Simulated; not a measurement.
# AlN (triplet): one geometry, many settings at distance Al1–N2 = 2.917 Å, part 2 of 2

Gaussian basis; the settings change from run to run.

## 7. CCSDT on ROHF/6-31G

File in.yaml:

```yaml
crystal:
  periodic: [false, false, false]
  atoms:
    - {symbol: Al, position_ang: [0.000000, 0.000000, 0.000000]}
    - {symbol: N, position_ang: [0.000000, 0.000000, 2.917000]}
basis:
  gaussian: {orbitals: 6-31G, fitting: {mean_field: def2-universal-jkfit}}
magnetization: {spin_polarized: false, initial_magnetization: 2}
correlation: {method: ccsdt, electrons: outside_noble_gas}
```

Launch:

```sh
$ dft run in.yaml --threads 1 --pin off --events-out ev --progress --plain --max-ram 2393MiB
```

Log, cut to the lines that bear on the results:

```text
Functional definition: HF
  name "HF"
  cite "Fock, Z. Phys. 61, 126 (1930) doi:10.1007/BF01340294"
  parent pbe
[...]
205 factors; integrals over basis functions are off by at most 1.6e-3 eV
[...]
mean field -8059.51410515 eV, -296.1816804295 hartree, gradient 5.9e-7 eV, S^2 2.000000; 16 other end points of the search recorded, 0 dependent functions left out
[...]
determinant -8059.51410515 eV, -296.1816804295 hartree, with singles and doubles -8063.11256321 eV, -296.3139213241 hartree
determinant -8058.44168391 eV, -296.1422696757 hartree, with singles and doubles -8062.54029342 eV, -296.2928907972 hartree
determinant -8057.14284491 eV, -296.0945382229 hartree, with singles and doubles -8059.63786443 eV, -296.1862284992 hartree
determinant -8057.07908185 eV, -296.0921949737 hartree, with singles and doubles -8059.62803782 eV, -296.1858673778 hartree
[...]
determinant -8058.98629670 eV, -296.1622838267 hartree, with singles and doubles -8063.12425492 eV, -296.3143509864 hartree
determinant -8058.98629670 eV, -296.1622838267 hartree, with singles and doubles -8063.13398254 eV, -296.3147084699 hartree
determinant -8059.51410515 eV, -296.1816804295 hartree, with singles and doubles -8063.12679120 eV, -296.3144441929 hartree
unrestricted determinant -8061.01007766 eV, -296.2366564052 hartree, S^2 2.9939
6 core orbitals not correlated: weight in the atoms' cores, before any rotation towards them, 1.000 or more for the frozen orbitals, at most 0.000 for the correlated occupied ones
reference -8059.51410515 eV, -296.1816804295 hartree; 5, 3 occupied and 11, 13 virtual orbitals, 205 factors
second order -2.52119806 eV of doubles, -0.05224464 eV of singles
cycle   1  -2.99732850 eV  change   -4.2e-1 eV  update   1.3e-1
[...]
cycle  33  -3.73314937 eV  change   -2.2e-7 eV  update   2.2e-7
Total energy: -8063.24725452 eV, -296.3188711384 hartree
```

Wall time 2.7 s (1 thread of Arm Neoverse V1, shared host).

From the report: correlation -3.7331 eV; T1 0.081; largest double amplitude 0.26.

## 8. NEVPT4(SD)(6,5)/6-31G

File in.yaml:

```yaml
crystal:
  periodic: [false, false, false]
  atoms:
    - {symbol: Al, position_ang: [0.000000, 0.000000, 0.000000]}
    - {symbol: N, position_ang: [0.000000, 0.000000, 2.917000]}
basis:
  gaussian: {orbitals: 6-31G}
magnetization: {spin_polarized: false, initial_magnetization: 2}
correlation: {method: fic_nevpt4_sd, electrons: outside_noble_gas, active_space: {window: {electrons: 6, orbitals: 5}, states: [{multiplicity: 3, weights: [1, 0.5, 0.5]}], root: 0}}
```

The command is unchanged.

Log, cut to the lines that bear on the results:

```text
Functional definition: HF
  name "HF"
  cite "Fock, Z. Phys. 61, 126 (1930) doi:10.1007/BF01340294"
  parent pbe
[...]
448 factors; integrals over basis functions are off by at most 3.3e-8 eV
[...]
mean field -8059.51452803 eV, -296.1816959701 hartree, gradient 1.6e-6 eV, S^2 2.000000; 11 other end points of the search recorded, 0 dependent functions left out
reference -8059.51452803 eV, -296.1816959701 hartree; 11, 9 occupied and 11, 13 virtual orbitals, 448 factors
state -8061.10093598 eV, -296.2399953870 hartree
state -8058.49692756 eV, -296.1442998423 hartree
state -8058.49692756 eV, -296.1442998423 hartree
state -8061.10093598 eV, -296.2399953870 hartree; corrected -8063.08905425 eV, -296.3130573857 hartree
state -8058.49692756 eV, -296.1442998423 hartree; corrected -8061.32637218 eV, -296.2482800143 hartree
state -8058.49692756 eV, -296.1442998423 hartree; corrected -8061.32637218 eV, -296.2482800143 hartree
state -8059.79116718 eV, -296.1918622712 hartree
state -8058.76566477 eV, -296.1541757527 hartree
state -8058.62415770 eV, -296.1489754637 hartree
state -8059.79116718 eV, -296.1918622712 hartree; corrected -8062.67751920 eV, -296.2979337513 hartree
state -8058.76566477 eV, -296.1541757527 hartree; corrected -8061.67610188 eV, -296.2611323439 hartree
state -8058.62415770 eV, -296.1489754637 hartree; corrected -8061.45528587 eV, -296.2530175050 hartree
state -8061.10093598 eV, -296.2399953870 hartree; corrected -8063.08905425 eV, -296.3130573857 hartree
state -8058.49692756 eV, -296.1442998423 hartree; corrected -8061.32637218 eV, -296.2482800143 hartree
state -8058.49692756 eV, -296.1442998423 hartree; corrected -8061.32637218 eV, -296.2482800143 hartree
the orbitals are reached from those of the next higher spin: the first search ends at -8059.24301439 eV, -296.1717180278 hartree
Total energy: -8063.08905425 eV, -296.3130573857 hartree
```

Wall time 2.3 s (1 thread of Arm Neoverse V1, shared host).

From the report: 24 determinants; active occupations (of the averaged states) 1.99, 1.33, 1.23, 1.23, 0.21.

## 9. CCSD(T) on UHF/def2-SVPD

File in.yaml:

```yaml
crystal:
  periodic: [false, false, false]
  atoms:
    - {symbol: Al, position_ang: [0.000000, 0.000000, 0.000000]}
    - {symbol: N, position_ang: [0.000000, 0.000000, 2.917000]}
basis:
  gaussian: {orbitals: def2-SVPD, fitting: {mean_field: def2-universal-jkfit}}
magnetization: {spin_polarized: true, initial_magnetization: 2}
correlation: {method: ccsd_t, electrons: valence}
accuracy: high
scf: {lower_state_search: off}
```

Launched as before.

Log, cut to the lines that bear on the results:

```text
Functional definition: HF
  name "HF"
  cite "Fock, Z. Phys. 61, 126 (1930) doi:10.1007/BF01340294"
  parent pbe
[...]
205 factors; integrals over basis functions are off by at most 2.4e-1 eV
[...]
mean field -8057.99874643 eV, -296.1259920237 hartree, gradient 1.0e-8 eV, S^2 2.814144; 0 other end points of the search recorded, 0 dependent functions left out
6 core orbitals not correlated: weight in the atoms' cores, before any rotation towards them, 1.000 or more for the frozen orbitals, at most 0.000 for the correlated occupied ones
reference -8057.99874643 eV, -296.1259920237 hartree; 5, 3 occupied and 33, 35 virtual orbitals, 205 factors
second order -3.18748642 eV of doubles, -0.00000000 eV of singles
cycle   1  -3.80323739 eV  change   -6.2e-1 eV  update   8.4e-2
[...]
cycle  38  -4.29139729 eV  change   3.9e-10 eV  update  1.6e-10
perturbative correction -0.13956054 eV, -0.0051287554 hartree
Total energy: -8062.42970427 eV, -296.2888267209 hartree
Checks for a lower state left out: stability, starts, cluster_reference, orbital_swaps, neighbouring_geometries, increment
```

Wall time 0.78 s (1 thread of Arm Neoverse V1, shared host).

From the report: ⟨S²⟩ of the determinant 2.814 (pure triplet: 2.00); correlation -4.4310 eV; T1 0.065; largest double amplitude 0.11. The determinant is far from a pure spin state, so its energy mixes those of several spin states (harmless only where they are near-degenerate, as at dissociation).

## 10. BCCD on UHF/6-31G

File in.yaml:

```yaml
crystal:
  periodic: [false, false, false]
  atoms:
    - {symbol: Al, position_ang: [0.000000, 0.000000, 0.000000]}
    - {symbol: N, position_ang: [0.000000, 0.000000, 2.917000]}
basis:
  gaussian: {orbitals: 6-31G}
magnetization: {spin_polarized: true, initial_magnetization: 2}
correlation: {method: bccd, electrons: all}
scf: {lower_state_search: full}
output: {forces: true}
```

Launched as before.

Log, cut to the lines that bear on the results:

```text
Functional definition: HF
  name "HF"
  cite "Fock, Z. Phys. 61, 126 (1930) doi:10.1007/BF01340294"
  parent pbe
[...]
270 factors; integrals over basis functions are off by at most 1.9e-4 eV
[...]
mean field -8061.01056563 eV, -296.2366743377 hartree, gradient 4.4e-8 eV, S^2 2.993917; 24 other end points of the search recorded, 0 dependent functions left out
determinant -8061.01056563 eV, -296.2366743377 hartree, with singles and doubles -8062.95570028 eV, -296.3081567175 hartree
determinant -8060.95201263 eV, -296.2345225545 hartree, with singles and doubles -8063.20948379 eV, -296.3174830897 hartree
determinant -8059.42335694 eV, -296.1783454940 hartree, with singles and doubles -8062.99205906 eV, -296.3094928783 hartree
determinant -8059.09482039 eV, -296.1662719986 hartree, with singles and doubles -8061.94079345 eV, -296.2708595796 hartree
[...]
determinant -8061.01056563 eV, -296.2366743377 hartree, with singles and doubles -8062.96630165 eV, -296.3085463107 hartree
determinant -8060.95201263 eV, -296.2345225545 hartree, with singles and doubles -8063.27449931 eV, -296.3198723659 hartree
determinant -8059.42335694 eV, -296.1783454940 hartree, with singles and doubles -8063.18053643 eV, -296.3164192936 hartree
reference -8060.95201263 eV, -296.2345225545 hartree; 11, 9 occupied and 11, 13 virtual orbitals, 270 factors
second order -1.50040346 eV of doubles, -0.00000000 eV of singles
cycle   1  -2.37213601 eV  change   -5.0e-2 eV  update   5.8e-2
[...]
cycle  18  -2.30517231 eV  change   -2.5e-6 eV  update   1.3e-6
[...]
Total energy: -8063.25718493 eV, -296.3192360743 hartree
Atom 0 at     0.000000     0.000000     0.000000 Å, force    -0.000000    -0.000000     0.873262 eV/Å
Atom 1 at     0.000000     0.000000     2.917000 Å, force    -0.000000     0.000000    -0.873262 eV/Å
Dipole moment:     0.000000    -0.000000    -0.497795 e Å
```

Wall time 4.8 s (1 thread of Arm Neoverse V1, shared host).

From the report: ⟨S²⟩ of the determinant 2.813 (pure triplet: 2.00); correlation -2.3052 eV; largest double amplitude 0.14. The determinant is far from a pure spin state, so its energy mixes those of several spin states (harmless only where they are near-degenerate, as at dissociation).

## 11. All runs side by side

Where basis and cores are those of an earlier FCI/6-31G run (-8063.2595 eV), and the state is the same kind, the miss against it is given. † marks a result that the program doubts.

```tsv
level	correlated	functions	energy (eV)	from FCI (meV)	time
BCCD(T) on ROHF/def2-SVPD (beside a point charge)	outside noble gas	44	-8062.8233		7 s
BCCD on UHF/def2-SVPD	outside noble gas	44	-8062.2760		9 s
BCCD(T) on ROHF/STO-3G †	valence	14	-7962.7397		1.2 s
CCSD on ROHF/def2-SVP	valence	32	-8061.7306		3.9 s
CCSDT on UHF/6-31G	valence	22	-8063.2543	5.2	4.1 s
CCSDT on ROHF/6-31G	outside noble gas	22	-8063.2473	12.2	2.7 s
NEVPT4(SD)(6,5)/6-31G (lowest root of an average)	outside noble gas	22	-8063.0891		2.3 s
CCSD(T) on UHF/def2-SVPD	valence	44	-8062.4297		0.78 s
BCCD on UHF/6-31G	all	22	-8063.2572		4.8 s
```

## 12. Summary of results

This closing draws on all 2 parts.

```
quantity                             value
    runs                                 9
quickest  CCSD(T) on UHF/def2-SVPD, 0.78 s
 slowest        BCCD on UHF/def2-SVPD, 9 s
```

**Reading.** Total energies in different bases, with other cores or another treatment of relativity can't be set against each other. BCCD on UHF/def2-SVPD took 12 times as long as CCSD(T) on UHF/def2-SVPD; the jobs differ in more than the method. Among the correlated runs with a miss given, it spans +5 to +12 meV.
